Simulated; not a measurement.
**[B(NMe2)H3]- (C₂H₉BN−): single points with varied inputs**

How do the results and run time of [B(NMe2)H3]- (C₂H₉BN−) respond when the settings are drawn wide?

Computed with an electronic-structure code, Gaussian basis. Level: the settings change from run to run.

## (1) The geometry

An earlier PBE0-D4/def2-SVPD relaxation fixed the geometry.

13 atoms, charge -1, spin multiplicity 1.

Atoms are counted from 1 here; the program's logs count them from 0.

Bond lengths: B1–N2 1.549 Å, B1–H11 1.247 Å, B1–H12 1.247 Å, B1–H13 1.267 Å, N2–C3 1.428 Å, N2–C4 1.428 Å, C3–H5 1.111 Å, C3–H6 1.101 Å, C3–H7 1.123 Å, C4–H8 1.101 Å, C4–H9 1.123 Å, C4–H10 1.111 Å. Angles: N2–B1–H11 110.0°, N2–B1–H12 110.0°, N2–B1–H13 110.3°, H11–B1–H12 110.0°, H11–B1–H13 108.3°, H12–B1–H13 108.3°, B1–N2–C3 113.5°, B1–N2–C4 113.5°, C3–N2–C4 110.6°, N2–C3–H5 111.8°, N2–C3–H6 110.1°, N2–C3–H7 113.1°, H5–C3–H6 108.2°, H5–C3–H7 106.6°, H6–C3–H7 106.7°, N2–C4–H8 110.1°, N2–C4–H9 113.1°, N2–C4–H10 111.8° and more.

## (2) rPW86-PBE/STO-3G


The input, in.yaml:

```yaml
crystal:
  periodic: [false, false, false]
  atoms:
    - {symbol: B, position_ang: [-0.029496, -0.060719, -1.462753]}
    - {symbol: N, position_ang: [0.219400, 0.408464, -0.007443]}
    - {symbol: C, position_ang: [1.086603, -0.455677, 0.728502]}
    - {symbol: C, position_ang: [-0.982165, 0.655921, 0.724255]}
    - {symbol: H, position_ang: [1.338463, -0.035552, 1.725524]}
    - {symbol: H, position_ang: [2.025078, -0.611557, 0.174219]}
    - {symbol: H, position_ang: [0.645369, -1.472681, 0.910351]}
    - {symbol: H, position_ang: [-1.627882, 1.352459, 0.167355]}
    - {symbol: H, position_ang: [-1.587858, -0.272820, 0.904902]}
    - {symbol: H, position_ang: [-0.773834, 1.098453, 1.721633]}
    - {symbol: H, position_ang: [1.057318, -0.196137, -2.058307]}
    - {symbol: H, position_ang: [-0.743550, 0.767778, -2.060950]}
    - {symbol: H, position_ang: [-0.627465, -1.177921, -1.467297]}
basis:
  gaussian: {orbitals: STO-3G}
total_charge: -1
hamiltonian: {xc: {name: rPW86-PBE}}
accuracy: high
scf: {omitted_lower_state_checks: [starts]}
output: {forces: true}
```

Started as:

```bash
$ dft run in.yaml --threads 4 --pin off --events-out ev --progress --plain --max-ram 3916MiB
```

The program printed (excerpt; [...] marks lines left out):

```text
Functional definition: rPW86-PBE
  name "rPW86-PBE"
  cite "Murray, Lee & Langreth, J. Chem. Theory Comput. 5, 2754 (2009) doi:10.1021/ct900365q"
  cite "Perdew, Burke & Ernzerhof, Phys. Rev. Lett. 77, 3865 (1996) doi:10.1103/PhysRevLett.77.3865"
  parent pbe
[...]
614 factors; integrals over basis functions are off by at most 4.8e-9 eV
[...]
mean field -4340.81158453 eV, -159.5218834238 hartree, gradient 1.8e-8 eV, S^2 0.000000; 0 other end points of the search recorded, 0 dependent functions left out
[...]
reference -4340.81159459 eV, -159.5218837936 hartree; 17, 17 occupied and 12, 12 virtual orbitals, 614 factors
Total energy: -4340.81159459 eV, -159.5218837936 hartree
Atom 0 at    -0.029496    -0.060719    -1.462753 Å, force    -0.520915    -0.978233    -2.205782 eV/Å
Atom 1 at     0.219400     0.408464    -0.007443 Å, force     1.014422     1.879500    -2.119554 eV/Å
Atom 2 at     1.086603    -0.455677     0.728502 Å, force     0.708671    -1.231730     1.092208 eV/Å
Atom 3 at    -0.982165     0.655921     0.724255 Å, force    -1.421460    -0.087159     1.088756 eV/Å
Atom 4 at     1.338463    -0.035552     1.725524 Å, force     0.143968     0.051304     0.433028 eV/Å
Atom 5 at     2.025078    -0.611557     0.174219 Å, force     0.356935    -0.064037    -0.219715 eV/Å
Atom 6 at     0.645369    -1.472681     0.910351 Å, force     0.118972    -0.429421     0.251430 eV/Å
Atom 7 at    -1.627882     1.352459     0.167355 Å, force    -0.250084     0.262022    -0.221278 eV/Å
Atom 8 at    -1.587858    -0.272820     0.904902 Å, force    -0.424510    -0.137596     0.250161 eV/Å
Atom 9 at    -0.773834     1.098453     1.721633 Å, force    -0.038132     0.148980     0.432225 eV/Å
Atom 10 at     1.057318    -0.196137    -2.058307 Å, force    -0.963662     0.185095     0.633436 eV/Å
Atom 11 at    -0.743550     0.767778    -2.060950 Å, force     0.687616    -0.698199     0.635412 eV/Å
Atom 12 at    -0.627465    -1.177921    -1.467297 Å, force     0.588180     1.099475    -0.050327 eV/Å
Dipole moment:     0.028186     0.057205     1.174065 e Å
Checks for a lower state left out: starts
```

It took 3.1 s on 4 threads of Arm Neoverse V2, shared host.

Largest force 3.009 eV/Å.

## (3) PBE0/def2-TZVPP

Set apart from the defaults: multiplicity 3, restricted open-shell orbitals, density fitting with cc-pVTZ-jkfit, D3(BJ) dispersion, the search for lower states set to light.

Changes to in.yaml since step 2:

```diff
@@ -17,7 +17,7 @@
 basis:
-  gaussian: {orbitals: STO-3G}
+  gaussian: {orbitals: def2-TZVPP, fitting: {mean_field: cc-pVTZ-jkfit}}
 total_charge: -1
-hamiltonian: {xc: {name: rPW86-PBE}}
-accuracy: high
-scf: {omitted_lower_state_checks: [starts]}
+magnetization: {spin_polarized: false, initial_magnetization: 2}
+hamiltonian: {xc: {name: PBE0}, dispersion: d3bj}
+scf: {lower_state_search: light}
 output: {forces: true}
```

The command is unchanged.

The program printed (excerpt; [...] marks lines left out):

```text
Functional definition: PBE0
  name "PBE0"
  cite "Adamo & Barone, J. Chem. Phys. 110, 6158 (1999) doi:10.1063/1.478522"
  cite "Perdew, Burke & Ernzerhof, Phys. Rev. Lett. 77, 3865 (1996) doi:10.1103/PhysRevLett.77.3865"
  parent pbe
[...]
586 factors; integrals over basis functions are off by at most 7.0e-1 eV
[...]
mean field -4379.22431551 eV, -160.9335252500 hartree, gradient 6.3e-5 eV, S^2 2.000000; 3 other end points of the search recorded, 0 dependent functions left out
[...]
reference -4379.22435488 eV, -160.9335266971 hartree; 18, 16 occupied and 232, 234 virtual orbitals, 586 factors
Total energy: -4379.41906723 eV, -160.9406822439 hartree
Atom 0 at    -0.029496    -0.060719    -1.462753 Å, force     0.459490     0.857134    -1.278295 eV/Å
Atom 1 at     0.219400     0.408464    -0.007443 Å, force    -1.794797    -3.343221    -0.376363 eV/Å
[...]
Atom 3 at    -0.982165     0.655921     0.724255 Å, force    -0.872862     1.318986     0.499421 eV/Å
Atom 4 at     1.338463    -0.035552     1.725524 Å, force    -0.224390     0.091517    -0.038396 eV/Å
Atom 5 at     2.025078    -0.611557     0.174219 Å, force    -0.019748     0.019321    -0.054491 eV/Å
Atom 6 at     0.645369    -1.472681     0.910351 Å, force    -0.255657     0.628552    -0.104176 eV/Å
Atom 7 at    -1.627882     1.352459     0.167355 Å, force     0.026974    -0.006394    -0.055156 eV/Å
Atom 8 at    -1.587858    -0.272820     0.904902 Å, force     0.665257     0.133167    -0.102719 eV/Å
Atom 9 at    -0.773834     1.098453     1.721633 Å, force     0.199883    -0.136705    -0.037716 eV/Å
Atom 10 at     1.057318    -0.196137    -2.058307 Å, force    -0.321942    -0.044372     0.344292 eV/Å
Atom 11 at    -0.743550     0.767778    -2.060950 Å, force     0.142276    -0.291890     0.344427 eV/Å
Atom 12 at    -0.627465    -1.177921    -1.467297 Å, force     0.414896     0.774666     0.356321 eV/Å
Dipole moment:     0.113668     0.212117     0.273558 e Å
```

Run time: 7 s. Hardware: 4 threads of Arm Neoverse V2, shared host; peak memory 0.64 GiB.

Largest force 3.813 eV/Å.

## (4) PBEsol/6-31++G**

This run has D3(BJ) with three-body dispersion.

Changes to in.yaml since step 3:

```diff
@@ -17,7 +17,6 @@
 basis:
-  gaussian: {orbitals: def2-TZVPP, fitting: {mean_field: cc-pVTZ-jkfit}}
+  gaussian: {orbitals: "6-31++G**"}
 total_charge: -1
-magnetization: {spin_polarized: false, initial_magnetization: 2}
-hamiltonian: {xc: {name: PBE0}, dispersion: d3bj}
-scf: {lower_state_search: light}
+hamiltonian: {xc: {name: PBEsol}, dispersion: d3bjatm}
+scf: {omitted_lower_state_checks: [starts]}
 output: {forces: true}
```

Launched as before.

The program printed (excerpt; [...] marks lines left out):

```text
Functional definition: PBEsol
  name "PBEsol"
  cite "Perdew et al., Phys. Rev. Lett. 100, 136406 (2008) doi:10.1103/PhysRevLett.100.136406"
  cite "Perdew, Burke & Ernzerhof, Phys. Rev. Lett. 77, 3865 (1996) doi:10.1103/PhysRevLett.77.3865"
  parent pbesol
[...]
1331 factors; their error is unknown
[...]
mean field -4362.31475716 eV, -160.3121104424 hartree, gradient 3.9e-5 eV, S^2 0.000000; 0 other end points of the search recorded, 0 dependent functions left out
[...]
reference -4362.31482297 eV, -160.3121128609 hartree; 17, 17 occupied and 113, 113 virtual orbitals, 1331 factors
Total energy: -4362.39629245 eV, -160.3151068090 hartree
Atom 0 at    -0.029496    -0.060719    -1.462753 Å, force     0.018282     0.034738    -0.024700 eV/Å
Atom 1 at     0.219400     0.408464    -0.007443 Å, force     0.080267     0.147917    -0.287161 eV/Å
[...]
Atom 4 at     1.338463    -0.035552     1.725524 Å, force     0.039271     0.085852     0.210417 eV/Å
Atom 5 at     2.025078    -0.611557     0.174219 Å, force     0.158436    -0.024621    -0.137302 eV/Å
Atom 6 at     0.645369    -1.472681     0.910351 Å, force    -0.135426    -0.277764     0.034534 eV/Å
Atom 7 at    -1.627882     1.352459     0.167355 Å, force    -0.107645     0.118209    -0.138035 eV/Å
Atom 8 at    -1.587858    -0.272820     0.904902 Å, force    -0.156943    -0.266417     0.034459 eV/Å
Atom 9 at    -0.773834     1.098453     1.721633 Å, force     0.049149     0.080378     0.210244 eV/Å
Atom 10 at     1.057318    -0.196137    -2.058307 Å, force     0.040234    -0.003770     0.006876 eV/Å
Atom 11 at    -0.743550     0.767778    -2.060950 Å, force    -0.024960     0.031809     0.006397 eV/Å
Atom 12 at    -0.627465    -1.177921    -1.467297 Å, force    -0.038430    -0.070978     0.038713 eV/Å
Dipole moment:     0.118139     0.224532     1.102143 e Å
Checks for a lower state left out: starts
```

Wall time 1.4 s (4 threads of Arm Neoverse V2, shared host).

Largest force 0.333 eV/Å.

## (5) LC-wPBE/def2-SVPD

Options: density fitting with def2-universal-jkfit, a grid of angular degree 11.

Changes to in.yaml since step 4:

```diff
@@ -17,6 +17,4 @@
 basis:
-  gaussian: {orbitals: "6-31++G**"}
+  gaussian: {orbitals: def2-SVPD, fitting: {mean_field: def2-universal-jkfit}, final_grid: {core_spheres: 5, valence_spheres: 4, degree: 11}}
 total_charge: -1
-hamiltonian: {xc: {name: PBEsol}, dispersion: d3bjatm}
-scf: {omitted_lower_state_checks: [starts]}
-output: {forces: true}
+hamiltonian: {xc: {name: LC-wPBE}}
```

Same command.

The program printed (excerpt; [...] marks lines left out):

```text
Functional definition: LC-wPBE
  name "LC-wPBE"
  cite "Vydrov & Scuseria, J. Chem. Phys. 125, 234109 (2006) doi:10.1063/1.2409292"
  cite "Heyd & Scuseria, J. Chem. Phys. 120, 7274 (2004) doi:10.1063/1.1668634"
  cite "Ernzerhof & Perdew, J. Chem. Phys. 109, 3313 (1998) doi:10.1063/1.476928"
  cite "Perdew, Burke & Ernzerhof, Phys. Rev. Lett. 77, 3865 (1996) doi:10.1103/PhysRevLett.77.3865"
  parent pbe
[...]
464 factors; integrals over basis functions are off by at most 2.9e-1 eV
464 factors; integrals over basis functions are off by at most 1.6e-4 eV
[...]
mean field -4382.25076087 eV, -161.0447450657 hartree, gradient 3.6e-5 eV, S^2 0.000000; 0 other end points of the search recorded, 0 dependent functions left out
reference -4382.25076088 eV, -161.0447450661 hartree; 17, 17 occupied and 135, 135 virtual orbitals, 464 factors
Total energy: -4382.25076088 eV, -161.0447450661 hartree
```

It took 0.8 s on 4 threads of Arm Neoverse V2, shared host.

## (6) All runs side by side

| level | charge | multiplicity | geometry | functions | energy (eV) | time |
| --- | --- | --- | --- | --- | --- | --- |
| rPW86-PBE/STO-3G | -1 | 1 | relaxed | 29 | -4340.812 | 3.1 s |
| PBE0/def2-TZVPP | -1 | 3 | relaxed | 250 | -4379.419 | 7 s |
| PBEsol/6-31++G** | -1 | 1 | relaxed | 130 | -4362.396 | 1.4 s |
| LC-wPBE/def2-SVPD | -1 | 1 | relaxed | 152 | -4382.251 | 0.8 s |

## (7) Results

| quantity | value |
| --- | --- |
| runs | 4 |
| quickest | LC-wPBE/def2-SVPD, 0.8 s |
| slowest | PBE0/def2-TZVPP, 7 s |
| spread of total energies, same state and geometry | 41.4 eV |

What this shows: PBE0/def2-TZVPP took 9 times as long as LC-wPBE/def2-SVPD. The jobs differ in tasks and options as well as level. Total energies at one charge and spin differ by 41 eV between levels, so only differences within one level mean anything. At the PBE0-D4/def2-SVPD geometry and in the same state, the sound runs without point charges leave forces up to 3.01 eV/Å (rPW86-PBE/STO-3G).
